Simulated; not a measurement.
**Question.** IrO$_{2}$ (rutile, P4_2/mnm) is relaxed with the unnamed program at the PBEsol level (PAW). What lattice parameters of the conventional cell result?

**Answer.** a = 4.471 Å, c = 3.155 Å.

**Question.** Give the free coordinates with the occupied sites.

**Answer.** In one choice of origin and axes:

| atom | site | symmetry | x | y | z |
|---|---|---|---|---|---|
| Ir | 2a | m.mm | 0.0000 | 0.0000 | 0.0000 |
| O | 4f | m.2m | 0.3089 | 0.3089 | 0.0000 |

**Question.** Is it a metal or does it have a gap at this level?

**Answer.** No gap at this level.

Measured, for comparison: a (Å) 4.505 [room temperature; as given in Zenji Hiroi, Progress in Solid State Chemistry (2015), arXiv:1503.02262] against 4.471; c (Å) 3.159 [room temperature; as given in Zenji Hiroi, Progress in Solid State Chemistry (2015), arXiv:1503.02262] against 3.155. The calculation is for a static lattice.

The cell was relaxed with PBEsol under the symmetry of its start. No spin polarisation was allowed. Scalar-relativistic: spin–orbit coupling is off unless named, which matters more the heavier the elements.

Potentials: the earlier of the program's two PAW sets. The files were generated under PBE; for other functionals the program regenerates the frozen cores, and for LDA and PBEsol the local potential too.
